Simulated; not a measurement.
# SiHO (doublet): PBE, r2SCAN, PBE0, B3LYP, wB97M-V, B2PLYP, RPA-PBE over vertical spin and charge gaps, 6-31G

Aim: run SiHO (doublet) with these functionals over vertical spin and charge gaps, and hold them against the top wave-function level at the same points.

The runs use an electronic-structure code, Gaussian basis; 6-31G, all electrons in the functionals, frozen cores in the correlation of double hybrids and RPA.

The runs, in order: PBE, r2SCAN, PBE0, B3LYP, wB97M-V, B2PLYP, RPA-PBE, at charge 0, doublet; charge 0, quartet; charge 1, singlet; charge 1, triplet.

6 further runs of the same task are left out: 2 for a known fault of the program, 4 set aside as unsound or not needed.

### 1 The geometry

The geometry is a PBE0/def2-TZVP stationary point (not a proven minimum).

3 atoms, charge 0, spin multiplicity 2.

Atoms are counted from 1 here; the program's logs count them from 0.

Bond lengths: Si1–O2 1.650 Å, O2–H3 0.962 Å. Angles: Si1–O2–H3 118.7°.

No dispersion term is added; wB97M-V holds VV10 nonlocal correlation. B3LYP takes the VWN-RPA correlation.

The geometry shown and the zero of energy belong to the point charge 0, doublet. The yardstick, FCI, and other wave-function levels (R restricted, U unrestricted, valence and pair active spaces) come from earlier runs.

### 2 PBE, charge 0, doublet

Contents of in.yaml:

```yaml
crystal:
  periodic: [false, false, false]
  atoms:
    - {symbol: Si, position_ang: [0.000000, 0.030957, 0.632254]}
    - {symbol: O, position_ang: [0.000000, -0.098798, -1.012863]}
    - {symbol: H, position_ang: [0.000000, 0.705682, -1.539731]}
basis:
  gaussian: {orbitals: 6-31G}
magnetization: {spin_polarized: true, initial_magnetization: 1}
hamiltonian: {xc: {name: PBE}}
output: {orbitals: {seedname: orbitals}}
```

The run is started by

```console
dft run in.yaml --threads 1 --pin off --events-out ev --progress --plain --max-ram 2560MiB --backend cpu
```

The log of the run (excerpt; [...] marks lines left out):

```text
Functional definition: PBE
  name "PBE"
  cite "Perdew, Burke & Ernzerhof, Phys. Rev. Lett. 77, 3865 (1996) doi:10.1103/PhysRevLett.77.3865"
  parent pbe
[...]
247 factors; integrals over basis functions are off by at most 2.7e-4 eV
[...]
mean field -9931.71699484 eV, -364.9838676010 hartree, gradient 2.2e-5 eV, S^2 0.751303; 4 other end points of the search recorded, 0 dependent functions left out
reference -9931.71702145 eV, -364.9838685789 hartree; 12, 11 occupied and 12, 13 virtual orbitals, 247 factors
Total energy: -9931.71702145 eV, -364.9838685789 hartree
```

Run time: 0.76 s. Hardware: 1 thread of AMD EPYC 7R13, shared host.

From the report: ⟨S²⟩ of the determinant 0.751 (pure doublet: 0.75).

### 3 PBE, charge 0, quartet

in.yaml, as its differences from that of step 2:

```diff
@@ -8,3 +8,3 @@
   gaussian: {orbitals: 6-31G}
-magnetization: {spin_polarized: true, initial_magnetization: 1}
+magnetization: {spin_polarized: true, initial_magnetization: 3}
 hamiltonian: {xc: {name: PBE}}
```

Launched as before.

The log of the run (excerpt; [...] marks lines left out):

```text
Functional definition: PBE
  name "PBE"
  cite "Perdew, Burke & Ernzerhof, Phys. Rev. Lett. 77, 3865 (1996) doi:10.1103/PhysRevLett.77.3865"
  parent pbe
[...]
247 factors; integrals over basis functions are off by at most 2.7e-4 eV
[...]
mean field -9928.17951191 eV, -364.8538675010 hartree, gradient 2.1e-5 eV, S^2 3.751151; 3 other end points of the search recorded, 0 dependent functions left out
reference -9928.17954148 eV, -364.8538685876 hartree; 13, 10 occupied and 11, 14 virtual orbitals, 247 factors
Total energy: -9928.17954148 eV, -364.8538685876 hartree
```

Wall time 0.76 s (1 thread of AMD EPYC 7R13, shared host).

From the report: ⟨S²⟩ of the determinant 3.751 (pure quartet: 3.75).

From charge 0, doublet: +3.537 eV.

### 4 PBE, charge 1, singlet

in.yaml, as its differences from that of step 3:

```diff
@@ -8,3 +8,3 @@
   gaussian: {orbitals: 6-31G}
-magnetization: {spin_polarized: true, initial_magnetization: 3}
+total_charge: 1
 hamiltonian: {xc: {name: PBE}}
```

Same command.

The log of the run (excerpt; [...] marks lines left out):

```text
Functional definition: PBE
  name "PBE"
  cite "Perdew, Burke & Ernzerhof, Phys. Rev. Lett. 77, 3865 (1996) doi:10.1103/PhysRevLett.77.3865"
  parent pbe
[...]
247 factors; integrals over basis functions are off by at most 2.7e-4 eV
[...]
mean field -9924.59319851 eV, -364.7220729143 hartree, gradient 2.4e-5 eV, S^2 0.000000; 0 other end points of the search recorded, 0 dependent functions left out
reference -9924.59322406 eV, -364.7220738534 hartree; 11, 11 occupied and 13, 13 virtual orbitals, 247 factors
Total energy: -9924.59322406 eV, -364.7220738534 hartree
```

It took 0.37 s on 1 thread of AMD EPYC 7R13, shared host.

From charge 0, doublet: +7.124 eV.

### 5 PBE, charge 1, triplet

in.yaml, as its differences from that of step 4:

```diff
@@ -9,2 +9,3 @@
 total_charge: 1
+magnetization: {spin_polarized: true, initial_magnetization: 2}
 hamiltonian: {xc: {name: PBE}}
```

The command is unchanged.

The log of the run (excerpt; [...] marks lines left out):

```text
Functional definition: PBE
  name "PBE"
  cite "Perdew, Burke & Ernzerhof, Phys. Rev. Lett. 77, 3865 (1996) doi:10.1103/PhysRevLett.77.3865"
  parent pbe
[...]
247 factors; integrals over basis functions are off by at most 2.7e-4 eV
[...]
mean field -9920.83680547 eV, -364.5840280164 hartree, gradient 1.6e-5 eV, S^2 2.004539; 10 other end points of the search recorded, 0 dependent functions left out
reference -9920.83683439 eV, -364.5840290792 hartree; 12, 10 occupied and 12, 14 virtual orbitals, 247 factors
Total energy: -9920.83683439 eV, -364.5840290792 hartree
```

Run time: 1.3 s. Hardware: 1 thread of AMD EPYC 7R13, shared host.

From the report: ⟨S²⟩ of the determinant 2.005 (pure triplet: 2.00).

From charge 0, doublet: +10.880 eV.

### 6 r2SCAN, charge 0, doublet

in.yaml, as its differences from that of step 5:

```diff
@@ -8,5 +8,3 @@
   gaussian: {orbitals: 6-31G}
-total_charge: 1
-magnetization: {spin_polarized: true, initial_magnetization: 2}
-hamiltonian: {xc: {name: PBE}}
-output: {orbitals: {seedname: orbitals}}
+magnetization: {spin_polarized: true, initial_magnetization: 1}
+hamiltonian: {xc: {name: r2SCAN}}
```

Same command.

The log of the run (excerpt; [...] marks lines left out):

```text
Functional definition: r2SCAN
  name "r2SCAN"
  cite "Furness, Kaplan, Ning, Perdew & Sun, J. Phys. Chem. Lett. 11, 8208 (2020) doi:10.1021/acs.jpclett.0c02405"
  cite "Furness, Kaplan, Ning, Perdew & Sun, J. Phys. Chem. Lett. 11, 9248 (2020) doi:10.1021/acs.jpclett.0c03077"
  parent r2scan
[...]
247 factors; integrals over basis functions are off by at most 2.7e-4 eV
[...]
mean field -9936.05431341 eV, -365.1432611185 hartree, gradient 9.6e-6 eV, S^2 0.752016; 4 other end points of the search recorded, 0 dependent functions left out
reference -9936.05432233 eV, -365.1432614460 hartree; 12, 11 occupied and 12, 13 virtual orbitals, 247 factors
Total energy: -9936.05432233 eV, -365.1432614460 hartree
```

It took 1.7 s on 1 thread of AMD EPYC 7R13, shared host.

From the report: ⟨S²⟩ of the determinant 0.752 (pure doublet: 0.75).

### 7 r2SCAN, charge 0, quartet

in.yaml, as its differences from that of step 6:

```diff
@@ -8,3 +8,3 @@
   gaussian: {orbitals: 6-31G}
-magnetization: {spin_polarized: true, initial_magnetization: 1}
+magnetization: {spin_polarized: true, initial_magnetization: 3}
 hamiltonian: {xc: {name: r2SCAN}}
```

Same command.

The log of the run (excerpt; [...] marks lines left out):

```text
Functional definition: r2SCAN
  name "r2SCAN"
  cite "Furness, Kaplan, Ning, Perdew & Sun, J. Phys. Chem. Lett. 11, 8208 (2020) doi:10.1021/acs.jpclett.0c02405"
  cite "Furness, Kaplan, Ning, Perdew & Sun, J. Phys. Chem. Lett. 11, 9248 (2020) doi:10.1021/acs.jpclett.0c03077"
  parent r2scan
[...]
247 factors; integrals over basis functions are off by at most 2.7e-4 eV
[...]
mean field -9932.81061126 eV, -365.0240572630 hartree, gradient 1.9e-5 eV, S^2 3.752607; 0 other end points of the search recorded, 0 dependent functions left out
reference -9932.81062093 eV, -365.0240576183 hartree; 13, 10 occupied and 11, 14 virtual orbitals, 247 factors
Total energy: -9932.81062093 eV, -365.0240576183 hartree
```

It took 1 s on 1 thread of AMD EPYC 7R13, shared host.

From the report: ⟨S²⟩ of the determinant 3.753 (pure quartet: 3.75).

From charge 0, doublet: +3.244 eV.

### 8 r2SCAN, charge 1, singlet

in.yaml, as its differences from that of step 7:

```diff
@@ -8,3 +8,3 @@
   gaussian: {orbitals: 6-31G}
-magnetization: {spin_polarized: true, initial_magnetization: 3}
+total_charge: 1
 hamiltonian: {xc: {name: r2SCAN}}
```

Same command.

The log of the run (excerpt; [...] marks lines left out):

```text
Functional definition: r2SCAN
  name "r2SCAN"
  cite "Furness, Kaplan, Ning, Perdew & Sun, J. Phys. Chem. Lett. 11, 8208 (2020) doi:10.1021/acs.jpclett.0c02405"
  cite "Furness, Kaplan, Ning, Perdew & Sun, J. Phys. Chem. Lett. 11, 9248 (2020) doi:10.1021/acs.jpclett.0c03077"
  parent r2scan
[...]
247 factors; integrals over basis functions are off by at most 2.7e-4 eV
[...]
mean field -9928.79062110 eV, -364.8763253496 hartree, gradient 1.1e-5 eV, S^2 0.000000; 0 other end points of the search recorded, 0 dependent functions left out
reference -9928.79062871 eV, -364.8763256289 hartree; 11, 11 occupied and 13, 13 virtual orbitals, 247 factors
Total energy: -9928.79062871 eV, -364.8763256289 hartree
```

It took 0.71 s on 1 thread of AMD EPYC 7R13, shared host.

From charge 0, doublet: +7.264 eV.

### 9 r2SCAN, charge 1, triplet

in.yaml, as its differences from that of step 8:

```diff
@@ -9,2 +9,4 @@
 total_charge: 1
+magnetization: {spin_polarized: true, initial_magnetization: 2}
 hamiltonian: {xc: {name: r2SCAN}}
+output: {forces: true}
```

Launched as before.

The log of the run:

```text
Functional definition: r2SCAN
  name "r2SCAN"
  cite "Furness, Kaplan, Ning, Perdew & Sun, J. Phys. Chem. Lett. 11, 8208 (2020) doi:10.1021/acs.jpclett.0c02405"
  cite "Furness, Kaplan, Ning, Perdew & Sun, J. Phys. Chem. Lett. 11, 9248 (2020) doi:10.1021/acs.jpclett.0c03077"
  parent r2scan
  parameter k0 = 0.174
  parameter k1 = 0.065
  parameter a1 = 4.9479
  exchange = r2scan_x(k0 = k0, k1 = k1, a1 = a1)
  correlation = r2scan_c
247 factors; integrals over basis functions are off by at most 2.7e-4 eV
mean field evaluation 1: about -9905.4612 eV, gradient 7.0e1 eV
mean field evaluation 2: about -9776.1074 eV, gradient 1.3e2 eV
mean field evaluation 4: about -9924.0368 eV, gradient 1.4e1 eV
mean field evaluation 8: about -9925.2245 eV, gradient 2.7e-1 eV
mean field evaluation 16: about -9925.2254 eV, gradient 5.0e-5 eV
mean field evaluation 32: about -9924.9995 eV, gradient 6.3e-1 eV
mean field -9925.22536817 eV, -364.7453047208 hartree, gradient 4.9e-6 eV, S^2 2.007057; 4 other end points of the search recorded, 0 dependent functions left out
the calculation of the forces begins
reference -9925.22537867 eV, -364.7453051067 hartree; 12, 10 occupied and 12, 14 virtual orbitals, 247 factors
Total energy: -9925.22537867 eV, -364.7453051067 hartree
Atom 0 at     0.000000     0.030957     0.632254 Å, force    -0.000000    -0.106556     2.235556 eV/Å
Atom 1 at     0.000000    -0.098798    -1.012863 Å, force     0.000000    -0.862764    -1.022256 eV/Å
Atom 2 at     0.000000     0.705682    -1.539731 Å, force    -0.000000     0.969320    -1.213300 eV/Å
Dipole moment:    -0.000000     0.347934     0.413300 e Å
```

It took 1.8 s on 1 thread of AMD EPYC 7R13, shared host.

From the report: ⟨S²⟩ of the determinant 2.007 (pure triplet: 2.00).

From charge 0, doublet: +10.829 eV.

### 10 PBE0, charge 0, doublet

in.yaml, as its differences from that of step 9:

```diff
@@ -8,5 +8,4 @@
   gaussian: {orbitals: 6-31G}
-total_charge: 1
-magnetization: {spin_polarized: true, initial_magnetization: 2}
-hamiltonian: {xc: {name: r2SCAN}}
-output: {forces: true}
+magnetization: {spin_polarized: true, initial_magnetization: 1}
+hamiltonian: {xc: {name: PBE0}}
+output: {orbitals: {seedname: orbitals}}
```

Same command.

The log of the run (excerpt; [...] marks lines left out):

```text
Functional definition: PBE0
  name "PBE0"
  cite "Adamo & Barone, J. Chem. Phys. 110, 6158 (1999) doi:10.1063/1.478522"
  cite "Perdew, Burke & Ernzerhof, Phys. Rev. Lett. 77, 3865 (1996) doi:10.1103/PhysRevLett.77.3865"
  parent pbe
[...]
247 factors; integrals over basis functions are off by at most 2.7e-4 eV
[...]
mean field -9932.32504300 eV, -365.0062129585 hartree, gradient 1.7e-5 eV, S^2 0.751791; 1 other end points of the search recorded, 0 dependent functions left out
reference -9932.32506293 eV, -365.0062136909 hartree; 12, 11 occupied and 12, 13 virtual orbitals, 247 factors
Total energy: -9932.32506293 eV, -365.0062136909 hartree
```

It took 0.52 s on 1 thread of AMD EPYC 7R13, shared host.

From the report: ⟨S²⟩ of the determinant 0.752 (pure doublet: 0.75).

The fields below are evaluated on a grid from the run's orbitals.

Frontier orbitals at PBE0/6-31G (alpha spin), with the share of their density that lies nearest to each atom:

```
orbital  energy (eV)            lies on
 HOMO-1        -9.12  Si1 65 %; O2 33 %
   HOMO        -4.70  Si1 85 %; O2 10 %
   LUMO        -2.22  Si1 83 %; O2 15 %
```

ELF in a plane through or near 3 of the atoms.

Ten even steps from '0' (0.00) to '9' (1.00):
```
0000000000000000000000000000
0000000000000000000110000000
0000000000000000013554210000
0000000000000000014888742000
0000000001344210015899985200
0000000014687652126999998510
0000000025788874247999998620
0000000024787776334799998630
0000000125771367301259998630
0000000368873587247517998620
0000001699987775163715997520
0000002799986543146526987410
0000001599963224532269986300
0000000257520115887899874200
0000000000000026999999863100
0000000000000358999998741000
0000000000001468999997530000
0000000000001457898875310000
0000000000000124566542000000
0000000000000000111100000000
```
The map spans 7.8 Å across and 6.0 Å up, centred on the molecule. Atoms in the plane (x, y in Å): Si1 (1.3, -0.1), O2 (-0.3, 0.4), H3 (-1.0, -0.3).

log10 of the density (e/Å³) in the same plane.

Ten even steps from '0' (-4.0) to '9' (2.1):
```
0000000000000001111111111000
0000000000001111122222111000
0000000001112222222222221100
0000000012233333333333322110
0000000123344444334433332211
0000001234555555444444433221
0000012345566665555555443322
0000012345677776555555544322
0000013455678876666665544322
0000123456677776678866554332
0000123456677766689866554322
0000113456666666678765544322
0000012345555555566665544322
0000012334444445555555443321
0000001223333444555554443221
0000000011223334444444332211
0000000001122333344433322110
0000000000112223333333221100
0000000000011222222222211000
0000000000001112222221110000
```
The map spans 7.8 Å across and 6.0 Å up, centred on the molecule. Atoms in the plane (x, y in Å): Si1 (1.3, -0.1), O2 (-0.3, 0.4), H3 (-1.0, -0.3).

On the surface of density 0.002 e/bohr³ the electrostatic potential runs from -1.76 V near O2 to 2.64 V near H3.

The spin density lies nearest to Si1 87 %; O2 8 %.

### 11 PBE0, charge 0, quartet

in.yaml, as its differences from that of step 10:

```diff
@@ -8,3 +8,3 @@
   gaussian: {orbitals: 6-31G}
-magnetization: {spin_polarized: true, initial_magnetization: 1}
+magnetization: {spin_polarized: true, initial_magnetization: 3}
 hamiltonian: {xc: {name: PBE0}}
```

The command is unchanged.

The log of the run (excerpt; [...] marks lines left out):

```text
Functional definition: PBE0
  name "PBE0"
  cite "Adamo & Barone, J. Chem. Phys. 110, 6158 (1999) doi:10.1063/1.478522"
  cite "Perdew, Burke & Ernzerhof, Phys. Rev. Lett. 77, 3865 (1996) doi:10.1103/PhysRevLett.77.3865"
  parent pbe
[...]
247 factors; integrals over basis functions are off by at most 2.7e-4 eV
[...]
mean field -9928.88047201 eV, -364.8796273094 hartree, gradient 1.0e-5 eV, S^2 3.752059; 0 other end points of the search recorded, 0 dependent functions left out
reference -9928.88049414 eV, -364.8796281227 hartree; 13, 10 occupied and 11, 14 virtual orbitals, 247 factors
Total energy: -9928.88049414 eV, -364.8796281227 hartree
```

Run time: 0.54 s. Hardware: 1 thread of AMD EPYC 7R13, shared host.

From the report: ⟨S²⟩ of the determinant 3.752 (pure quartet: 3.75).

From charge 0, doublet: +3.445 eV.

### 12 PBE0, charge 1, singlet

in.yaml, as its differences from that of step 11:

```diff
@@ -8,3 +8,3 @@
   gaussian: {orbitals: 6-31G}
-magnetization: {spin_polarized: true, initial_magnetization: 3}
+total_charge: 1
 hamiltonian: {xc: {name: PBE0}}
```

Same command.

The log of the run (excerpt; [...] marks lines left out):

```text
Functional definition: PBE0
  name "PBE0"
  cite "Adamo & Barone, J. Chem. Phys. 110, 6158 (1999) doi:10.1063/1.478522"
  cite "Perdew, Burke & Ernzerhof, Phys. Rev. Lett. 77, 3865 (1996) doi:10.1103/PhysRevLett.77.3865"
  parent pbe
[...]
247 factors; integrals over basis functions are off by at most 2.7e-4 eV
[...]
mean field -9925.04711436 eV, -364.7387540143 hartree, gradient 6.6e-5 eV, S^2 0.000000; 0 other end points of the search recorded, 0 dependent functions left out
reference -9925.04713366 eV, -364.7387547233 hartree; 11, 11 occupied and 13, 13 virtual orbitals, 247 factors
Total energy: -9925.04713366 eV, -364.7387547233 hartree
```

Run time: 0.31 s. Hardware: 1 thread of AMD EPYC 7R13, shared host.

From charge 0, doublet: +7.278 eV.

Orbitals, density, ELF and potential are computed afterwards from the orbital file.

Frontier orbitals at PBE0/6-31G, with the share of their density that lies nearest to each atom:

```
orbital  energy (eV)            lies on
   HOMO       -16.49  Si1 60 %; O2 38 %
   LUMO        -9.80  Si1 86 %; O2 10 %
```

ELF in a plane through or near 3 of the atoms.

Ten even steps from ' ' (0.00) to '@' (1.00):
```
                                                        
                                                        
                                                        
                      ......                            
                  ..::--==--::..      ..::--::          
                ..--**######**--......==##%%%%**--      
                ..==##%%%%%%##++--::--**%%@@@@@@**::    
                ..==##%%########==::::==%%@@@@@@@@++    
              ..::++####..--**##--  ....==@@@@@@@@**..  
              --**%%%%##--++%%**::==##++..%%@@@@@@##::  
              **@@@@@@%%######++..**--##::**@@@@@@%%::  
            ..**@@@@@@%%**++++==..==**++--##@@@@@@##::  
              ==@@@@@@##------==--....::**@@@@@@@@**..  
              ..++##++--......--++****%%@@@@@@@@%%--    
                    ..        ::++%%@@@@@@@@@@@@**..    
                              ..--**%%%%@@%%##==..      
                                ..==++****==::          
                                    ......              
                                                        
                                                        
```
The map spans 7.8 Å across and 6.0 Å up, centred on the molecule. Atoms in the plane (x, y in Å): Si1 (1.3, -0.1), O2 (-0.3, 0.4), H3 (-1.0, -0.3).

log10 of the density (e/Å³) in the same plane.

Ten even steps from '0' (-4.0) to '9' (2.1):
```
0000000000000000000000000000
0000000000000000000000000000
0000000001112221111111100000
0000000012233332222222111000
0000000123344443333322221100
0000001234555555444443332110
0000002345566665555444433210
0000012345677776555555443221
0000012345678876666665543321
0000013456677776678865544321
0000013456677766689866544321
0000012456666665678765544321
0000012345555555566665543321
0000001234444444555555443221
0000000123333334445554433210
0000000001122223334433322110
0000000000011122233332221100
0000000000000111222222110000
0000000000000001111111100000
0000000000000000000000000000
```
The map spans 7.8 Å across and 6.0 Å up, centred on the molecule. Atoms in the plane (x, y in Å): Si1 (1.3, -0.1), O2 (-0.3, 0.4), H3 (-1.0, -0.3).

On the surface of density 0.002 e/bohr³ the electrostatic potential runs from 3.39 V near O2 to 9.31 V near H3.

[end of part 1 of 3]
